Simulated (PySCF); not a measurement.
# 1,2-Butadiene, 3-methyl- (C5H8): NMR shifts and electronic excitations at several levels of theory, part 2 of 3

PySCF 2.14.0. Atoms count from 0. Earlier steps stand in the parts before.

## (6) Nuclear shieldings: PBE0/IGLO-III

Job settings and geometry (Å):

```
{"job": {"kind": "nmr", "xc": "PBE0", "basis": "IGLO-III", "pop": true}, "charge": 0, "multiplicity": 1}
C      2.340842     0.446650     0.400555
C      1.073475     0.201842     0.183329
C     -0.198902    -0.044490    -0.035149
C     -1.073762     0.928372    -0.778553
C     -0.851648    -1.309402     0.452435
H      2.675866     0.976073     1.300067
H      3.114284     0.133145    -0.310158
H     -0.513884     1.812888    -1.109558
H     -1.907853     1.263929    -0.139399
H     -1.521532     0.447791    -1.664803
H     -1.678522    -1.075411     1.144254
H     -0.139463    -1.964308     0.971193
H     -1.288291    -1.869210    -0.391995
```

With the program's defaults for keys left out, this is: GIAO PBE0/IGLO-III NMR shielding, non-relativistic, gas phase.

What it wrote:

```text
coarse grid: 10392 points
cycle   1  E = -195.0851050374  dE =  3.885e-01  |g| = 3.627e-01  |ddm| = 2.249e+00
cycle   2  E = -195.0854850389  dE = -3.800e-04  |g| = 3.632e-01  |ddm| = 5.025e-01
cycle   3  E = -195.1210270410  dE = -3.554e-02  |g| = 4.194e-02  |ddm| = 2.767e-01
cycle   4  E = -195.1210746425  dE = -4.760e-05  |g| = 4.014e-02  |ddm| = 4.006e-02
cycle   5  E = -195.1214803456  dE = -4.057e-04  |g| = 2.781e-03  |ddm| = 1.977e-02
cycle   6  E = -195.1214817312  dE = -1.386e-06  |g| = 1.290e-03  |ddm| = 2.110e-03
final grid: 99016 points
cycle   7  E = -195.1193820728  dE = -6.968e-05  |g| = 6.999e-03  |ddm| = 6.587e-02
cycle   8  E = -195.1193805047  dE =  1.568e-06  |g| = 7.285e-03  |ddm| = 9.087e-03
cycle   9  E = -195.1193940043  dE = -1.350e-05  |g| = 1.017e-03  |ddm| = 4.736e-03
cycle  10  E = -195.1193942211  dE = -2.168e-07  |g| = 3.625e-04  |ddm| = 6.647e-04
cycle  11  E = -195.1193942520  dE = -3.095e-08  |g| = 4.141e-05  |ddm| = 1.941e-04
cycle  12  E = -195.1193942524  dE = -3.305e-10  |g| = 1.568e-05  |ddm| = 3.154e-05
converged SCF energy = -195.1193942524

GIAO shielding tensors (ppm)
atom      isotropic    diamagn.    paramagn.     s11        s22        s33       span
  0 C      107.369     252.939    -145.570     25.030    129.049    168.029    143.000
  1 C      -41.077     264.243    -305.320    -85.399    -33.989     -3.843     81.556
  2 C       80.346     252.972    -172.626     -6.505     89.806    157.737    164.241
  3 C      161.575     248.127     -86.552    148.810    153.411    182.505     33.695
  4 C      161.555     248.128     -86.573    148.800    153.396    182.470     33.669
  5 H       26.632      30.405      -3.773     24.659     25.294     29.944      5.285
  6 H       26.627      30.401      -3.774     24.654     25.281     29.945      5.290
  7 H       29.500      29.281       0.219     25.629     28.275     34.597      8.968
  8 H       29.725      29.469       0.256     26.246     27.722     35.207      8.961
  9 H       29.758      29.478       0.280     26.255     27.792     35.228      8.974
 10 H       29.723      29.452       0.271     26.243     27.725     35.201      8.958
 11 H       29.500      29.257       0.242     25.628     28.276     34.595      8.967
 12 H       29.753      29.466       0.286     26.250     27.786     35.222      8.972
```

Run time: 19 s. Hardware: 1 thread of Arm Neoverse V2, shared host; peak memory 0.86 GiB.

Key values: δ C1 224.9, C2 103.4, C0 76.4, C3 22.2, H5 4.74, H7 1.71 ppm (means over like atoms).

## (7) Shielding tensors: PBE0/pcSseg-0

Same as in step 6 but for these lines:

```diff
@@ -1,2 +1,2 @@
-{"job": {"kind": "nmr", "xc": "PBE0", "basis": "IGLO-III", "pop": true}, "charge": 0, "multiplicity": 1}
+{"job": {"kind": "nmr", "xc": "PBE0", "basis": "pcSseg-0", "pop": true}, "charge": 0, "multiplicity": 1}
 C      2.340842     0.446650     0.400555
```

Level: GIAO PBE0/pcSseg-0 NMR shielding, non-relativistic, gas phase.

What it wrote:

```text
coarse grid: 10392 points
cycle   1  E = -194.6239739259  dE =  3.486e-01  |g| = 2.437e-01  |ddm| = 3.482e+00
cycle   2  E = -194.6283142535  dE = -4.340e-03  |g| = 2.210e-01  |ddm| = 5.340e-01
cycle   3  E = -194.6413573232  dE = -1.304e-02  |g| = 1.630e-02  |ddm| = 2.711e-01
cycle   4  E = -194.6413675744  dE = -1.025e-05  |g| = 1.505e-02  |ddm| = 2.976e-02
cycle   5  E = -194.6414240871  dE = -5.651e-05  |g| = 3.100e-03  |ddm| = 1.552e-02
cycle   6  E = -194.6414267225  dE = -2.635e-06  |g| = 2.863e-04  |ddm| = 4.243e-03
final grid: 99016 points
cycle   7  E = -194.6161966615  dE = -1.529e-05  |g| = 4.514e-03  |ddm| = 2.094e-02
cycle   8  E = -194.6161969266  dE = -2.651e-07  |g| = 4.443e-03  |ddm| = 1.012e-02
cycle   9  E = -194.6162020739  dE = -5.147e-06  |g| = 5.052e-04  |ddm| = 5.109e-03
cycle  10  E = -194.6162021417  dE = -6.774e-08  |g| = 1.117e-04  |ddm| = 6.446e-04
cycle  11  E = -194.6162021446  dE = -2.932e-09  |g| = 4.345e-05  |ddm| = 1.550e-04
cycle  12  E = -194.6162021451  dE = -4.822e-10  |g| = 4.096e-06  |ddm| = 5.960e-05
converged SCF energy = -194.6162021451

GIAO shielding tensors (ppm)
atom      isotropic    diamagn.    paramagn.     s11        s22        s33       span
  0 C      112.583     256.031    -143.449     28.325    132.708    176.714    148.389
  1 C      -34.814     281.006    -315.820    -75.197    -31.867      2.622     77.820
  2 C       94.642     261.701    -167.059      6.780    103.639    173.506    166.727
  3 C      169.478     245.037     -75.559    156.895    160.925    190.615     33.720
  4 C      169.462     245.017     -75.555    156.887    160.910    190.588     33.701
  5 H       28.051      28.951      -0.900     26.101     26.476     31.575      5.474
  6 H       28.047      28.938      -0.891     26.099     26.469     31.574      5.475
  7 H       31.035      29.473       1.563     26.819     29.636     36.651      9.832
  8 H       31.084      29.208       1.875     27.298     29.143     36.810      9.512
  9 H       31.122      29.240       1.882     27.331     29.213     36.823      9.493
 10 H       31.083      29.192       1.891     27.297     29.146     36.805      9.507
 11 H       31.036      29.454       1.582     26.819     29.638     36.650      9.830
 12 H       31.116      29.223       1.893     27.322     29.208     36.817      9.495
```

Wall time 2.9 s (1 thread of Arm Neoverse V2, shared host); peak memory 0.4 GiB.

This run: δ C1 228.3, C2 98.9, C0 80.9, C3 24.0, H5 4.78, H7 1.75 ppm (means over like atoms).

## (8) TDDFT and polarisability: HF/def2-SVPD

Same as in step 7 but for these lines:

```diff
@@ -1,2 +1,2 @@
-{"job": {"kind": "nmr", "xc": "PBE0", "basis": "pcSseg-0", "pop": true}, "charge": 0, "multiplicity": 1}
+{"job": {"kind": "uv", "xc": "HF", "basis": "def2-SVPD", "ip": true}, "charge": 0, "multiplicity": 1}
 C      2.340842     0.446650     0.400555
```

Method: TDDFT HF/def2-SVPD, vertical, gas phase, core orbitals frozen in the response.

What it wrote:

```text
final grid: 99016 points
cycle   1  E = -193.7452064206  dE =  8.443e-01  |g| = 3.769e-01  |ddm| = 5.096e+00
cycle   2  E = -193.7986520939  dE = -5.345e-02  |g| = 1.188e-01  |ddm| = 9.181e-01
cycle   3  E = -193.8031589601  dE = -4.507e-03  |g| = 5.789e-02  |ddm| = 5.664e-01
cycle   4  E = -193.8041201893  dE = -9.612e-04  |g| = 8.685e-03  |ddm| = 1.311e-01
cycle   5  E = -193.8041490642  dE = -2.887e-05  |g| = 2.635e-03  |ddm| = 3.347e-02
cycle   6  E = -193.8041528955  dE = -3.831e-06  |g| = 7.051e-04  |ddm| = 1.127e-02
cycle   7  E = -193.8041532827  dE = -3.872e-07  |g| = 2.566e-04  |ddm| = 4.193e-03
cycle   8  E = -193.8041533333  dE = -5.058e-08  |g| = 1.338e-04  |ddm| = 1.121e-03
cycle   9  E = -193.8041533409  dE = -7.654e-09  |g| = 2.690e-05  |ddm| = 6.020e-04
cycle  10  E = -193.8041533414  dE = -5.363e-10  |g| = 5.050e-06  |ddm| = 1.898e-04
converged SCF energy = -193.8041533414

Static polarisability (au): isotropic 64.883, principal 46.481 53.080 95.088

Singlet excitations
state   eV       nm        f      main configurations
  1   6.0300    205.6   0.00000   H->L+5 0.73, H->L+2 0.14
  2   6.9026    179.6   0.00000   H-1->L+3 0.70, H-1->L+7 0.17
  3   7.2740    170.4   0.00099   H->L 0.82, H->L+4 0.12
  4   7.6829    161.4   0.75460   H->L+3 0.77, H->L+7 0.10
  5   7.6841    161.4   0.07702   H-1->L 0.62, H-1->L+1 0.29
  6   7.8757    157.4   0.73313   H-1->L+5 0.74, H-1->L+2 0.17
  7   8.6118    144.0   0.00736   H->L+1 0.86
  8   8.9467    138.6   0.00000   H->L+2 0.78, H->L+5 0.16
  9   9.0917    136.4   0.00546   H-1->L+1 0.52, H-1->L+4 0.30, H-1->L 0.13
 10   9.3278    132.9   0.03853   H->L+4 0.53, H->L+6 0.30, H->L 0.10

Triplet excitations (Tamm-Dancoff, eV): 3.8994 4.3046 5.6145 6.5015
Vertical ionisation energy (delta-SCF) = 7.7941 eV
```

It took 7.7 s on 1 thread of Arm Neoverse V2, shared host; peak memory 0.72 GiB.

The orbitals next to the gap, with their largest atomic shares:

```tsv
orbital	eV	atoms
HOMO−3	-14.46	C3 20 %, C4 20 %, C2 16 %
HOMO−2	-13.85	C3 25 %, C4 25 %, C2 14 %
HOMO−1	-10.04	C0 42 %, C1 36 %, C2 6 %
HOMO	-9.43	C2 34 %, C1 34 %, C0 8 %
LUMO	2.61	C3 16 %, C4 16 %, C0 16 %
LUMO+1	3.27	C0 34 %, H5 14 %, H6 14 %
LUMO+2	3.50	C4 20 %, C3 20 %, H11 10 %
```

With each of the 10 states as a Gaussian band of 0.4 eV half-width at 1/e, the curve within the window shown has maxima at 160 nm (ε 60,000), 134 nm (ε 1,700) L/(mol cm). Beyond the last state computed it falls off for lack of states. The curve at chosen wavelengths:

nm, ε (L/mol/cm) and a bar:
```
      129        926 
      133       1722 #
      137       1319 #
      141        798 
      145       2177 #
      149      10593 #####
      153      31266 ################
      157      54024 ############################
      161      58599 ##############################
      165      42521 ######################
      169      21738 ###########
      173       8181 ####
      177       2357 #
      180        796 
      184        157 
      188         26 
      192          4 
      196          1 
      200          0 
      204          0 
      208          0 
      212          0 
      216          0 
      220          0 
      224          0 
      228          0
```

Ground-state properties from the same run:

```tsv
property	computed	measured
dipole moment (D)	0.65	0.55
polarisability (Å³)	9.61	–
HOMO–LUMO gap (eV)	12.04	–
−ε(HOMO) (eV)	9.43	–
```

Measured: gas; NIST CCCBDB Release 22 (SRD 101), experimental dipoles.

## (9) Excited states and response: LDA/def2-SVPD

Same as in step 8 but for these lines:

```diff
@@ -1,2 +1,2 @@
-{"job": {"kind": "uv", "xc": "HF", "basis": "def2-SVPD", "ip": true}, "charge": 0, "multiplicity": 1}
+{"job": {"kind": "uv", "xc": "LDA", "basis": "def2-SVPD", "ip": true}, "charge": 0, "multiplicity": 1}
 C      2.340842     0.446650     0.400555
```

Level: TDDFT LDA/def2-SVPD, vertical, gas phase, core orbitals frozen in the response.

What it wrote:

```text
coarse grid: 10392 points
cycle   1  E = -193.1741915250  dE =  2.298e-01  |g| = 5.333e-01  |ddm| = 8.083e+00
cycle   2  E = -193.0787031004  dE =  9.549e-02  |g| = 7.824e-01  |ddm| = 2.111e+00
cycle   3  E = -193.2542119388  dE = -1.755e-01  |g| = 1.161e-01  |ddm| = 1.343e+00
cycle   4  E = -193.2572148455  dE = -3.003e-03  |g| = 5.958e-02  |ddm| = 2.855e-01
cycle   5  E = -193.2582166321  dE = -1.002e-03  |g| = 5.809e-03  |ddm| = 8.805e-02
cycle   6  E = -193.2582208356  dE = -4.204e-06  |g| = 4.206e-03  |ddm| = 1.899e-02
cycle   7  E = -193.2582251858  dE = -4.350e-06  |g| = 7.874e-04  |ddm| = 7.562e-03
final grid: 99016 points
cycle   8  E = -193.3159672286  dE = -3.630e-05  |g| = 4.142e-03  |ddm| = 1.752e-01
cycle   9  E = -193.3159527374  dE =  1.449e-05  |g| = 8.511e-03  |ddm| = 2.443e-02
cycle  10  E = -193.3159709214  dE = -1.818e-05  |g| = 1.644e-03  |ddm| = 1.830e-02
cycle  11  E = -193.3159716597  dE = -7.382e-07  |g| = 1.187e-04  |ddm| = 2.685e-03
cycle  12  E = -193.3159716594  dE =  3.095e-10  |g| = 1.177e-04  |ddm| = 3.445e-04
cycle  13  E = -193.3159716631  dE = -3.727e-09  |g| = 2.989e-05  |ddm| = 2.084e-04
cycle  14  E = -193.3159716633  dE = -2.529e-10  |g| = 6.910e-06  |ddm| = 5.819e-05
converged SCF energy = -193.3159716633

Static polarisability (au): isotropic 69.332, principal 49.977 59.352 98.668

Singlet excitations
state   eV       nm        f      main configurations
  1   5.2623    235.6   0.00000   H->L 0.98
  2   5.8282    212.7   0.00269   H->L+2 1.00
  3   6.1595    201.3   0.00000   H-1->L+1 0.98
  4   6.4969    190.8   0.04031   H-1->L+2 1.00
  5   6.6778    185.7   0.04873   H->L+3 0.67, H->L+1 0.23
  6   6.6813    185.6   0.10048   H->L+1 0.48, H->L+3 0.33, H-1->L 0.12
  7   7.0775    175.2   0.00000   H->L+4 1.00
  8   7.3618    168.4   0.01732   H-1->L+3 1.00
  9   7.4560    166.3   0.87608   H-1->L 0.54, H-1->L+4 0.14, H->L+1 0.14
 10   7.6071    163.0   0.00075   H->L+5 1.00

Triplet excitations (Tamm-Dancoff, eV): 4.6977 4.9491 5.0725 5.7673
Vertical ionisation energy (delta-SCF) = 8.9683 eV
```

It took 28 s on 1 thread of Arm Neoverse V2, shared host; peak memory 0.42 GiB.

Key values: HOMO -5.86 eV, LUMO -0.73 eV; lowest singlet 5.26 eV.

## (10) Ultraviolet spectrum: PBE/def2-SVPD

Same as in step 9 but for these lines:

```diff
@@ -1,2 +1,2 @@
-{"job": {"kind": "uv", "xc": "LDA", "basis": "def2-SVPD", "ip": true}, "charge": 0, "multiplicity": 1}
+{"job": {"kind": "uv", "xc": "PBE", "basis": "def2-SVPD", "ip": true}, "charge": 0, "multiplicity": 1}
 C      2.340842     0.446650     0.400555
```

Method: TDDFT PBE/def2-SVPD, vertical, gas phase, core orbitals frozen in the response.

What it wrote:

```text
coarse grid: 10392 points
cycle   1  E = -194.7685770153  dE =  2.387e-01  |g| = 5.002e-01  |ddm| = 7.366e+00
cycle   2  E = -194.6930893223  dE =  7.549e-02  |g| = 7.118e-01  |ddm| = 2.091e+00
cycle   3  E = -194.8410428923  dE = -1.480e-01  |g| = 9.831e-02  |ddm| = 1.229e+00
cycle   4  E = -194.8430171962  dE = -1.974e-03  |g| = 5.606e-02  |ddm| = 2.422e-01
cycle   5  E = -194.8439006627  dE = -8.835e-04  |g| = 5.353e-03  |ddm| = 7.963e-02
cycle   6  E = -194.8439031936  dE = -2.531e-06  |g| = 4.399e-03  |ddm| = 1.635e-02
cycle   7  E = -194.8439081034  dE = -4.910e-06  |g| = 6.455e-04  |ddm| = 7.999e-03
final grid: 99016 points
cycle   8  E = -194.8861212724  dE = -2.160e-05  |g| = 1.137e-02  |ddm| = 1.962e-01
cycle   9  E = -194.8860649157  dE =  5.636e-05  |g| = 1.813e-02  |ddm| = 4.895e-02
cycle  10  E = -194.8861513411  dE = -8.643e-05  |g| = 4.496e-03  |ddm| = 3.288e-02
cycle  11  E = -194.8861572452  dE = -5.904e-06  |g| = 2.158e-04  |ddm| = 7.638e-03
cycle  12  E = -194.8861572548  dE = -9.637e-09  |g| = 8.346e-05  |ddm| = 7.547e-04
cycle  13  E = -194.8861572564  dE = -1.634e-09  |g| = 3.561e-05  |ddm| = 2.926e-04
cycle  14  E = -194.8861572567  dE = -2.714e-10  |g| = 1.801e-05  |ddm| = 8.194e-05
converged SCF energy = -194.8861572567

Static polarisability (au): isotropic 68.476, principal 49.191 58.391 97.845

Singlet excitations
state   eV       nm        f      main configurations
  1   5.3344    232.4   0.00000   H->L 0.98
  2   5.7979    213.8   0.00296   H->L+2 1.00
  3   6.1068    203.0   0.00000   H-1->L+1 0.98
  4   6.3962    193.8   0.03940   H-1->L+2 1.00
  5   6.5826    188.4   0.00053   H->L+3 1.00
  6   6.6794    185.6   0.13390   H->L+1 0.70, H-1->L 0.18
  7   6.9800    177.6   0.00000   H->L+4 1.00
  8   7.1987    172.2   0.01438   H-1->L+3 1.00
  9   7.3865    167.9   0.75038   H-1->L 0.44, H-1->L+4 0.27, H->L+1 0.15
 10   7.6097    162.9   0.00027   H->L+5 1.00

Triplet excitations (Tamm-Dancoff, eV): 4.4784 4.8222 4.9352 5.7170
Vertical ionisation energy (delta-SCF) = 8.8008 eV
```

Run time: 41 s. Hardware: 1 thread of Arm Neoverse V2, shared host; peak memory 0.49 GiB.

In short: HOMO -5.75 eV, LUMO -0.52 eV; lowest singlet 5.33 eV.

(Continued in part 3 of 3.)
